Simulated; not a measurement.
**Question.** Pb (fcc (Cu type), Fm-3m) is relaxed with DFT-r²SCAN with PAW potentials. What lattice parameters of the conventional cell result?

**Answer.** a = 4.996 Å.

Measured, for comparison: a (Å) 4.902 [static lattice; 0 K; as given in Gábor I. Csonka, John P. Perdew, Adrienn Ruzsinszky et al., Physical Review B (2009), arXiv:0903.4037] against 4.996. The calculation is for a static lattice.

The cell was relaxed with r²SCAN under the symmetry of its start. Scalar-relativistic: spin–orbit coupling is off unless named, which matters more the heavier the elements.

Potentials: the earlier of the program's two PAW sets. The files were generated under PBE; for other functionals the program regenerates the frozen cores, and for LDA and PBEsol the local potential too.
